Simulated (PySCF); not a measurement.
# BOF (fluoro(oxo)borane) at wB97M-V/cc-pVTZ

Aim: the energy change on altering one bond length of BOF (fluoro(oxo)borane) at wB97M-V/cc-pVTZ, from 2 runs. Input form: a Python script.

The calculation is run with PySCF 2.14.0.

4 further runs of the same task are left out: 1 that didn't finish, 3 set aside as unsound or not needed. Runs told in other sessions of the task aren't counted.

## Step 1: The structure to begin with

BOF has 3 atoms, charge 0, and is taken as a singlet. As SMILES, `O=BF`. Geometry: relaxed at PBE0-D4/def2-TZVP.

Bond lengths: O1–B2 1.206 Å, B2–F3 1.282 Å. Angles: O1–B2–F3 180.0°.

## Step 2: A single-point energy at wB97M-V/cc-pVTZ

job.py

```python
from pyscf import gto, dft

mol = gto.Mole()
mol.atom = '''
O      1.857790    -1.067884     0.906880
B      0.038361    -0.021921     0.018708
F     -1.896151     1.089994    -0.925588
'''
mol.charge = 0
mol.unit = 'bohr'
mol.basis = 'cc-pvtz'
mol.max_memory = 1860
mol.verbose = 4
mol.build()

mf = dft.RKS(mol)
mf.xc = 'wb97m-v'
mf.conv_tol = 1e-10
mf.nlcgrids.level = 1
mf.grids.level = 5
mf.kernel()
if not mf.converged:
    mf = mf.newton().run(mf.mo_coeff, mf.mo_occ)

energy = mf.e_tot
print('E(%s) = %.9f' % ('WB97M-V', energy))
```

Started as:

```bash
$ OMP_NUM_THREADS=1 python job.py
```

The log of the run:

```text
PySCF version 2.14.0

[INPUT] num. atoms = 3
[INPUT] num. electrons = 22
[INPUT] charge = 0
[INPUT] spin (= nelec alpha-beta = 2S) = 0
[INPUT] symmetry False subgroup None
[INPUT] Mole.unit = bohr
[INPUT] Symbol           X                Y                Z      unit          X                Y                Z       unit  Magmom
[INPUT]  1 O      0.983100130675  -0.565099876706   0.479900229039 AA    1.857790000000  -1.067884000000   0.906880000000 Bohr   0.0
[INPUT]  2 B      0.020299766988  -0.011600093641   0.009899847262 AA    0.038361000000  -0.021921000000   0.018708000000 Bohr   0.0
[INPUT]  3 F     -1.003399897663   0.576799984840  -0.489800076301 AA   -1.896151000000   1.089994000000  -0.925588000000 Bohr   0.0

nuclear repulsion = 51.4389485189899
number of shells = 27
number of NR pGTOs = 126
number of NR cGTOs = 90
basis = cc-pvtz
ecp = {}

******** <class 'pyscf.dft.rks.RKS'> ********
method = RKS
initial guess = minao
damping factor = 0
level_shift factor = 0
DIIS = <class 'pyscf.scf.diis.CDIIS'>
diis_start_cycle = 1
diis_space = 8
diis_damp = 0
SCF conv_tol = 1e-10
SCF conv_tol_grad = None
SCF max_cycles = 50
direct_scf = True
direct_scf_tol = 1e-13
XC library pyscf.dft.libxc version 7.0.0
    S. Lehtola, C. Steigemann, M. J.T. Oliveira, and M. A.L. Marques.,  SoftwareX 7, 1–5 (2018)
XC functionals = wb97m-v
radial grids:
    Treutler-Ahlrichs [JCP 102, 346 (1995); DOI:10.1063/1.469408] (M4) radial grids

becke partition: Becke, JCP 88, 2547 (1988); DOI:10.1063/1.454033
pruning grids: <function nwchem_prune>
grids dens level: 5
symmetrized grids: False
atomic radii adjust function: <function treutler_atomic_radii_adjust>
** Following is NLC and NLC Grids **
NLC functional = wb97m-v
radial grids:
    Treutler-Ahlrichs [JCP 102, 346 (1995); DOI:10.1063/1.469408] (M4) radial grids

becke partition: Becke, JCP 88, 2547 (1988); DOI:10.1063/1.454033
pruning grids: <function nwchem_prune>
grids dens level: 1
symmetrized grids: False
atomic radii adjust function: <function treutler_atomic_radii_adjust>
small_rho_cutoff = 0
Set gradient conv threshold to 1e-05
Initial guess from minao.
tot grids = 130016
tot grids = 15664
init E= -200.264581105568
  HOMO = -0.506319922756607  LUMO = -0.0227983545546273  gap/eV = 13.15729
cycle= 1 E= -199.871554602544  delta_E= 0.393  |g|= 0.882  |ddm|= 1.53
  HOMO = -0.32458750997412  LUMO = 0.0506581355066817  gap/eV = 10.21095
cycle= 2 E= -199.732614368627  delta_E= 0.139  |g|= 1.31  |ddm|= 0.855
  HOMO = -0.467442670017585  LUMO = 0.0587447955968248  gap/eV = 14.31829
cycle= 3 E= -200.030256258726  delta_E= -0.298  |g|= 0.105  |ddm|= 0.472
  HOMO = -0.459138507109884  LUMO = 0.0599558696941269  gap/eV = 14.12528
cycle= 4 E= -200.031745983472  delta_E= -0.00149  |g|= 0.0518  |ddm|= 0.05
  HOMO = -0.463136896104614  LUMO = 0.0614625847615091  gap/eV = 14.27508
cycle= 5 E= -200.032180845532  delta_E= -0.000435  |g|= 0.00908  |ddm|= 0.0215
  HOMO = -0.464967496825994  LUMO = 0.0610316866186409  gap/eV = 14.31317
cycle= 6 E= -200.032210841142  delta_E= -3e-05  |g|= 0.00206  |ddm|= 0.00756
  HOMO = -0.464726172210582  LUMO = 0.0612130742508157  gap/eV = 14.31154
cycle= 7 E= -200.032213287789  delta_E= -2.45e-06  |g|= 0.000457  |ddm|= 0.00263
  HOMO = -0.464745980557909  LUMO = 0.0611504773669456  gap/eV = 14.31037
cycle= 8 E= -200.032213419188  delta_E= -1.31e-07  |g|= 8.07e-05  |ddm|= 0.000654
  HOMO = -0.464742614791245  LUMO = 0.0611558248057271  gap/eV = 14.31043
cycle= 9 E= -200.032213424247  delta_E= -5.06e-09  |g|= 1.54e-05  |ddm|= 0.00017
  HOMO = -0.464745825596595  LUMO = 0.0611551985805683  gap/eV = 14.31050
cycle= 10 E= -200.032213424402  delta_E= -1.55e-10  |g|= 2.88e-06  |ddm|= 3.84e-05
  HOMO = -0.464745484735266  LUMO = 0.0611551680634204  gap/eV = 14.31049
cycle= 11 E= -200.032213424408  delta_E= -6.2e-12  |g|= 4.47e-07  |ddm|= 7.65e-06
  HOMO = -0.464745484015722  LUMO = 0.0611551513063553  gap/eV = 14.31049
Extra cycle  E= -200.032213424408  delta_E= 1.71e-13  |g|= 2.09e-07  |ddm|= 6.23e-07
converged SCF energy = -200.032213424408
E(WB97M-V) = -200.032213424
```

It took 29 s on 1 thread of Arm Neoverse V2, shared host; peak memory 0.47 GiB.

## Step 3: The distorted shape

input.py

```python
from pyscf import gto, dft

system = gto.M(
    atom='O 2.138439 -1.229288 1.043890; B 0.020300 -0.011600 0.009900; F -1.003400 0.576800 -0.489800',
    max_memory=1860,
    basis='cc-pvtz',
    verbose=3,
)

mf = dft.RKS(system, xc='wb97m-v')
mf.grids.level = 5
mf.conv_tol = 1e-10
mf.nlcgrids.level = 1
mf.kernel()
if not mf.converged:
    mf = mf.newton().run(mf.mo_coeff, mf.mo_occ)

e_final = mf.e_tot
print(f'total energy: {e_final:.8f} hartree')
```

Started as:

```bash
$ OMP_NUM_THREADS=1 python input.py
```

The log of the run:

```text
converged SCF energy = -199.691030527216
total energy: -199.69103053 hartree
```

Wall time 32 s (1 thread of Arm Neoverse V2, shared host); peak memory 0.47 GiB.

## Step 4: Outcome

Level: wB97M-V/cc-pVTZ.

| quantity | value |
| --- | --- |
| first shape: total energy | -200.03221 Eh |
| first shape: dipole moment | 2.14 D |
| first shape: HOMO energy | -12.65 eV |
| first shape: LUMO energy | 1.66 eV |
| first shape: HOMO–LUMO gap | 14.31 eV |
| distorted shape: total energy | -199.69103 Eh |
| distorted shape: dipole moment | 3.26 D |
| distorted shape: HOMO energy | -10.95 eV |
| distorted shape: LUMO energy | -2.55 eV |
| distorted shape: HOMO–LUMO gap | 8.40 eV |
| energy change with the O1–B2 bond stretched from 1.206 to 2.653 Å | 9.284 eV |

With the O1–B2 bond stretched from 1.206 to 2.653 Å the energy rises by 9.28 eV (896 kJ/mol). The first shape isn't relaxed at this level, so the change isn't measured from a minimum. A restricted reference can't describe the breaking bond well at this length.
